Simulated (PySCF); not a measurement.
Method: TPSSh-D3(BJ)/def2-TZVP // B3LYP-D3(BJ)/def2-TZVP run with PySCF.

```python
import json, numpy as np
from pyscf import gto, dft
from fastk import lowrank_exchange
atoms = """
C     -0.956490    -0.056154     0.116068
C      0.470831     0.286264    -0.199129
O      0.852650     1.271339    -0.773342
O      1.322236    -0.668963     0.249052
H     -1.609261     0.727813    -0.255671
H     -1.217390    -1.010850    -0.342560
H     -1.080321    -0.168097     1.194025
H      2.217744    -0.381353     0.011559
"""
def scf(charge, spin, dm0=None):
    mol = gto.M(atom=atoms, basis='def2-tzvp', ecp={}, charge=charge, spin=spin, verbose=4, max_memory=5040)
    mf = dft.KS(mol, xc='tpssh').density_fit(auxbasis="def2-universal-jkfit")
    mf.disp = 'd3bj'
    mf.grids.level = 3
    mf.conv_tol = 1e-8
    mf.max_cycle = 60
    mf.kernel(dm0)
    if not mf.converged:
        mf = mf.newton().run(mf.mo_coeff, mf.mo_occ).undo_soscf()
    return mf
mf = scf(0, 0)
lowrank_exchange(mf)  # same exchange matrices as the stock routine, built faster for response steps
e, occ = np.ravel(mf.mo_energy), np.ravel(mf.mo_occ)
ev = 27.211386245988
occupied, empty = np.sort(e[occ > 0]) * ev, np.sort(e[occ == 0]) * ev
print("highest occupied levels (eV):", np.round(occupied[-6:], 3))
print("lowest empty levels (eV):", np.round(empty[:6], 3))
res = dict(converged=bool(mf.converged), energy=mf.e_tot, dispersion=float(mf.get_dispersion()) if mf.do_disp() else 0.0, nlc=bool(mf.do_nlc()), nao=mf.mol.nao, cycles=mf.cycles,
           occupied=occupied[-8:].tolist(), empty=empty[:8].tolist(), dipole=mf.dip_moment().tolist(), s2=float(mf.spin_square()[0]),
           mulliken=mf.mulliken_pop(verbose=3)[1].tolist(), meta_lowdin=mf.mulliken_meta(verbose=3)[1].tolist())
mf.grids = dft.gen_grid.Grids(mf.mol).set(level=2).build()  # coarser grid for the response steps
for singlet, n in ((True, 6), (False, 3)):
    td = mf.TDA(); td.singlet = singlet; td.nstates = n; td.conv_tol = 1e-4; td.kernel(); td.analyze(verbose=3)
    res["singlets" if singlet else "triplets"] = dict(e=(td.e * ev).tolist(), converged=np.ravel(td.converged).tolist(), f=td.oscillator_strength().tolist() if singlet else None)
dm = mf.make_rdm1()
res["vertical"] = []
for charge, spin in [(1, 1)]:
    ion = scf(charge, spin, np.array([dm / 2, dm / 2]) if dm.ndim == 2 else dm.sum(0))
    res["vertical"].append(dict(charge=charge, spin=spin, energy=ion.e_tot, converged=bool(ion.converged), s2=float(ion.spin_square()[0]), homo=float(np.ravel(ion.mo_energy)[np.ravel(ion.mo_occ) > 0].max() * ev)))
json.dump(res, open("result.json", "w"))
```

Output (fastk is a local helper that only speeds up exchange builds; the second block of atomic charges is the meta-Löwdin one):

```
nuclear repulsion = 121.234885163847
number of shells = 60
number of NR pGTOs = 216
number of NR cGTOs = 148
basis = def2-tzvp
ecp = {}

******** <class 'pyscf.df.df_jk.DFRKS'> ********
method = DFRKS
initial guess = minao
damping factor = 0
level_shift factor = 0
DIIS = <class 'pyscf.scf.diis.CDIIS'>
diis_start_cycle = 1
diis_space = 8
diis_damp = 0
SCF conv_tol = 1e-08
SCF conv_tol_grad = None
SCF max_cycles = 60
direct_scf = False
XC library pyscf.dft.libxc version 7.1.2
    S. Lehtola, C. Steigemann, M. J. T. Oliveira, and M. A. L. Marques,  SoftwareX 7, 1–5 (2018)
XC functionals = tpssh
    V. N. Staroverov, G. E. Scuseria, J. Tao, and J. P. Perdew,  J. Chem. Phys. 119, 12129 (2003)
radial grids:
    Treutler-Ahlrichs [JCP 102, 346 (1995); DOI:10.1063/1.469408] (M4) radial grids

becke partition: Becke, JCP 88, 2547 (1988); DOI:10.1063/1.454033
grids dens level: 3
symmetrized grids: False
small_rho_cutoff = 0
Initial guess from minao.
tot grids = 95632
******** <class 'pyscf.df.df.DF'> ********
auxbasis = def2-universal-jkfit
Calc dispersion correction with DFTD3.
Parameters: xc=tpssh, version=d3bj, atm=False
init E= -229.590575649509
  HOMO = -0.375008599713386  LUMO = -0.0760013172451579  gap/eV = 8.13640
cycle= 1 E= -229.014590796899  delta_E= 0.576  |g|= 0.995  |ddm|= 2.11
  HOMO = -0.0975040555036379  LUMO = 0.0373084066622448  gap/eV = 3.66843
cycle= 2 E= -228.479190753112  delta_E= 0.535  |g|= 1.93  |ddm|=  2.8
  HOMO = -0.272606084675385  LUMO = -0.0040357206846906  gap/eV = 7.30817
cycle= 3 E= -229.159081353426  delta_E= -0.68  |g|= 0.409  |ddm|= 2.35
  HOMO = -0.262534709688545  LUMO = -0.0117503948857767  gap/eV = 6.82419
cycle= 4 E= -229.189815255906  delta_E= -0.0307  |g|= 0.105  |ddm|= 0.287
  HOMO = -0.267567924441614  LUMO = -0.0167315338537648  gap/eV = 6.82561
cycle= 5 E= -229.191327370131  delta_E= -0.00151  |g|= 0.0395  |ddm|= 0.0788
  HOMO = -0.26387149014754  LUMO = -0.0122475505931803  gap/eV = 6.84704
cycle= 6 E= -229.191681619389  delta_E= -0.000354  |g|= 0.00548  |ddm|= 0.0302
  HOMO = -0.264349759873774  LUMO = -0.0122442769946858  gap/eV = 6.86014
cycle= 7 E= -229.191687832097  delta_E= -6.21e-06  |g|= 0.000905  |ddm|= 0.00449
  HOMO = -0.264517707314887  LUMO = -0.012384903506419  gap/eV = 6.86088
cycle= 8 E= -229.191687978456  delta_E= -1.46e-07  |g|= 0.000378  |ddm|= 0.00128
  HOMO = -0.264474387398948  LUMO = -0.0123336110627719  gap/eV = 6.86110
cycle= 9 E= -229.191688009958  delta_E= -3.15e-08  |g|= 5.14e-05  |ddm|= 0.000306
  HOMO = -0.264479612346967  LUMO = -0.0123394721067847  gap/eV = 6.86108
cycle= 10 E= -229.191688010497  delta_E= -5.4e-10  |g|= 6.31e-06  |ddm|= 4.31e-05
  HOMO = -0.26447819705588  LUMO = -0.0123385839488037  gap/eV = 6.86107
Extra cycle  E= -229.191688010498  delta_E= -1.19e-12  |g|= 5.69e-06  |ddm|= 9.27e-06
converged SCF energy = -229.191688010498
highest occupied levels (eV): [-12.424 -10.903 -10.368 -10.339  -8.461  -7.197]
lowest empty levels (eV): [-0.336  0.774  1.602  2.95   3.168  3.71 ]
Calc dispersion correction with DFTD3.
Parameters: xc=tpssh, version=d3bj, atm=False
Dipole moment(X, Y, Z, Debye): -0.44142, -1.41304,  0.81444
 ** Mulliken atomic charges  **
charge of    0C =     -0.33196
charge of    1C =      0.26124
charge of    2O =     -0.30404
charge of    3O =     -0.36702
charge of    4H =      0.14326
charge of    5H =      0.13770
charge of    6H =      0.13770
charge of    7H =      0.32312
 ** Mulliken atomic charges  **
charge of    0C =     -0.37070
charge of    1C =      0.52581
charge of    2O =     -0.45305
charge of    3O =     -0.47052
charge of    4H =      0.13670
charge of    5H =      0.13944
charge of    6H =      0.13945
charge of    7H =      0.35287
tot grids = 66320

******** <class 'pyscf.tdscf.rks.TDA'> for <class 'pyscf.df.df_jk.DFRKS'> ********
nstates = 6 singlet
deg_eia_thresh = 1.000e-03
wfnsym = None
conv_tol = 0.0001
eigh lindep = 1e-12
eigh level_shift = 0
eigh max_cycle = 100

Excitation energies (eV)
[5.95086691 7.46928331 8.25610059 8.63951052 9.05952532 9.27189863]

** Singlet excitation energies and oscillator strengths **
Excited State   1:      5.95087 eV    208.35 nm  f=0.0012
Excited State   2:      7.46928 eV    165.99 nm  f=0.0585
Excited State   3:      8.25610 eV    150.17 nm  f=0.0070
Excited State   4:      8.63951 eV    143.51 nm  f=0.0022
Excited State   5:      9.05953 eV    136.86 nm  f=0.1648
Excited State   6:      9.27190 eV    133.72 nm  f=0.0005

******** <class 'pyscf.tdscf.rks.TDA'> for <class 'pyscf.df.df_jk.DFRKS'> ********
nstates = 3 triplet
deg_eia_thresh = 1.000e-03
wfnsym = None
conv_tol = 0.0001
eigh lindep = 1e-12
eigh level_shift = 0
eigh max_cycle = 100

Excitation energies (eV)
[5.3569383  6.19159887 7.28537332]

** Triplet excitation energies and oscillator strengths **
Excited State   1:      5.35694 eV    231.45 nm  f=0.0000
Excited State   2:      6.19160 eV    200.25 nm  f=0.0000
Excited State   3:      7.28537 eV    170.18 nm  f=0.0000

nuclear repulsion = 121.234885163847
number of shells = 60
number of NR pGTOs = 216
number of NR cGTOs = 148
basis = def2-tzvp
ecp = {}

******** <class 'pyscf.df.df_jk.DFUKS'> ********
method = DFUKS
initial guess = minao
damping factor = 0
level_shift factor = 0
DIIS = <class 'pyscf.scf.diis.CDIIS'>
diis_start_cycle = 1
diis_space = 8
diis_damp = 0
SCF conv_tol = 1e-08
SCF conv_tol_grad = None
SCF max_cycles = 60
direct_scf = False
number electrons alpha = 16  beta = 15
XC library pyscf.dft.libxc version 7.1.2
    S. Lehtola, C. Steigemann, M. J. T. Oliveira, and M. A. L. Marques,  SoftwareX 7, 1–5 (2018)
XC functionals = tpssh
    V. N. Staroverov, G. E. Scuseria, J. Tao, and J. P. Perdew,  J. Chem. Phys. 119, 12129 (2003)
radial grids:
    Treutler-Ahlrichs [JCP 102, 346 (1995); DOI:10.1063/1.469408] (M4) radial grids

becke partition: Becke, JCP 88, 2547 (1988); DOI:10.1063/1.454033
grids dens level: 3
symmetrized grids: False
small_rho_cutoff = 0
tot grids = 95632
******** <class 'pyscf.df.df.DF'> ********
auxbasis = def2-universal-jkfit
Calc dispersion correction with DFTD3.
Parameters: xc=tpssh, version=d3bj, atm=False
init E= -229.191688010498
  alpha nocc = 16  HOMO = -0.264480117141101  LUMO = -0.0123394349000066
  beta  nocc = 15  HOMO = -0.310942230622249  LUMO = -0.264480117141098

WARN: HOMO -0.264480117141101 >= LUMO -0.264480117141098

cycle= 1 E= -228.711100570057  delta_E= 0.481  |g|= 0.443  |ddm|= 0.582
  alpha nocc = 16  HOMO = -0.626710235319253  LUMO = -0.388874843026681
  beta  nocc = 15  HOMO = -0.636547877158935  LUMO = -0.62432042389729
  HOMO = -0.626710235319  LUMO = -0.624320423897  gap/eV = 0.06503
cycle= 2 E= -228.107723381081  delta_E= 0.603  |g|= 1.22  |ddm|= 0.972
  alpha nocc = 16  HOMO = -0.647036996767839  LUMO = -0.327511343011523
  beta  nocc = 15  HOMO = -0.637735318499136  LUMO = -0.544447463282715
  HOMO = -0.637735318499  LUMO = -0.544447463283  gap/eV = 2.53849
cycle= 3 E= -228.780123652794  delta_E= -0.672  |g|= 0.252  |ddm|= 0.796
  alpha nocc = 16  HOMO = -0.608392630846085  LUMO = -0.301839122958825
  beta  nocc = 15  HOMO = -0.59277274293613  LUMO = -0.517181951324702
  HOMO = -0.592772742936  LUMO = -0.517181951325  gap/eV = 2.05693
cycle= 4 E= -228.803867922772  delta_E= -0.0237  |g|= 0.0667  |ddm|= 0.138
  alpha nocc = 16  HOMO = -0.615591334047371  LUMO = -0.300335915065272
  beta  nocc = 15  HOMO = -0.60801195560542  LUMO = -0.505920142275851
  HOMO = -0.608011955605  LUMO = -0.505920142276  gap/eV = 2.77806
cycle= 5 E= -228.804318234555  delta_E= -0.00045  |g|= 0.0589  |ddm|= 0.0658
  alpha nocc = 16  HOMO = -0.612479749812699  LUMO = -0.303950966503198
  beta  nocc = 15  HOMO = -0.605397715412678  LUMO = -0.505719078286635
  HOMO = -0.605397715413  LUMO = -0.505719078287  gap/eV = 2.71239
cycle= 6 E= -228.805791668721  delta_E= -0.00147  |g|= 0.0102  |ddm|= 0.0342
  alpha nocc = 16  HOMO = -0.612179499474333  LUMO = -0.30318009889158
  beta  nocc = 15  HOMO = -0.605866728590115  LUMO = -0.504741522835996
  HOMO = -0.60586672859  LUMO = -0.504741522836  gap/eV = 2.75176
cycle= 7 E= -228.805827172317  delta_E= -3.55e-05  |g|= 0.00479  |ddm|= 0.00687
  alpha nocc = 16  HOMO = -0.612414945690208  LUMO = -0.304248134002762
  beta  nocc = 15  HOMO = -0.606518921443755  LUMO = -0.505020442521086
  HOMO = -0.606518921444  LUMO = -0.505020442521  gap/eV = 2.76191
cycle= 8 E= -228.80583941852  delta_E= -1.22e-05  |g|= 0.00183  |ddm|= 0.0036
  alpha nocc = 16  HOMO = -0.612312474478497  LUMO = -0.304152688563697
  beta  nocc = 15  HOMO = -0.606557453394391  LUMO = -0.505038559915906
  HOMO = -0.606557453394  LUMO = -0.505038559916  gap/eV = 2.76247
cycle= 9 E= -228.805840994076  delta_E= -1.58e-06  |g|= 0.000349  |ddm|= 0.0012
  alpha nocc = 16  HOMO = -0.612280120278733  LUMO = -0.304176077931736
  beta  nocc = 15  HOMO = -0.606594573912549  LUMO = -0.505030194243222
  HOMO = -0.606594573913  LUMO = -0.505030194243  gap/eV = 2.76371
cycle= 10 E= -228.80584111719  delta_E= -1.23e-07  |g|= 0.000136  |ddm|= 0.000475
  alpha nocc = 16  HOMO = -0.612262808129948  LUMO = -0.304167887230594
  beta  nocc = 15  HOMO = -0.606577719296588  LUMO = -0.505021664747535
  HOMO = -0.606577719297  LUMO = -0.505021664748  gap/eV = 2.76348
cycle= 11 E= -228.805841131873  delta_E= -1.47e-08  |g|= 7.12e-05  |ddm|= 0.000168
  alpha nocc = 16  HOMO = -0.612266992925779  LUMO = -0.304182731248158
  beta  nocc = 15  HOMO = -0.606589497988548  LUMO = -0.505031086279853
  HOMO = -0.606589497989  LUMO = -0.50503108628  gap/eV = 2.76355
cycle= 12 E= -228.805841134905  delta_E= -3.03e-09  |g|= 1.3e-05  |ddm|= 7.22e-05
  alpha nocc = 16  HOMO = -0.612263176016089  LUMO = -0.304179453540058
  beta  nocc = 15  HOMO = -0.606584952676272  LUMO = -0.505028514904122
  HOMO = -0.606584952676  LUMO = -0.505028514904  gap/eV = 2.76349
Extra cycle  E= -228.805841134925  delta_E= -2.02e-11  |g|= 1.36e-05  |ddm|= 1.63e-05
converged SCF energy = -228.805841134925  <S^2> = 0.75516187  2S+1 = 2.0051552
```

Cost: very roughly 5 core-minutes.
